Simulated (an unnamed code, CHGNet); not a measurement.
## Formation enthalpy of rock-salt KBr: levels of theory against measurement

Reference value: -2.041 eV/atom (measured, 298 K, copied from a table, unchecked, not corrected to a static lattice; as tabulated in Wang et al. (2021), doi:10.1038/s41598-021-94550-5).

Question: What do CHGNet-r²SCAN, LDA, PBE, PBEsol, PBE-D3(BJ), rVV10, r²SCAN, HSE06, PBE0 give, and how far is each from the reference?

Answer: 
```tsv
level (code)	value (eV/atom)	difference (eV/atom)
CHGNet-r²SCAN	-2.030	+0.011
LDA (unnamed code)	-1.772	+0.269
PBE (unnamed code)	-1.769	+0.272
PBEsol (unnamed code)	-1.742	+0.299
PBE-D3(BJ) (unnamed code)	-1.811	+0.230
rVV10 (unnamed code)	-1.804	+0.237
r²SCAN (unnamed code)	-1.988	+0.053
HSE06 (unnamed code)	-1.897	+0.144
PBE0 (unnamed code)	-1.922	+0.119
```

Leaving aside CHGNet-r²SCAN (doubt noted below): Of the ranked levels r²SCAN (+0.053 eV/atom) comes nearest. Among them PBEsol (+0.299 eV/atom) misses by most. All 8 levels lie above the reference.

The reference isn't brought to a static lattice, while the calculations are for one, so the differences are not the levels' errors alone.  CHGNet-r²SCAN, LDA, PBE, PBEsol, PBE-D3(BJ), rVV10, r²SCAN, HSE06, PBE0: an element's reference phase differs from the standard state of thermochemical tables. HSE06, PBE0: exact exchange on metals is sensitive to the k mesh and can open a false gap. Values are at the level's own equilibrium cell; PBE0 at the r²SCAN cell. The unnamed code's density-functional and Hartree–Fock values are scalar-relativistic unless marked +SOC, with PAW data made under PBE.

Machine-learned potentials (CHGNet-r²SCAN) are trained on DFT data: a solid inside that data is no test of them.

Differences are worked out from the printed values.

The unnamed code is a first-principles code.
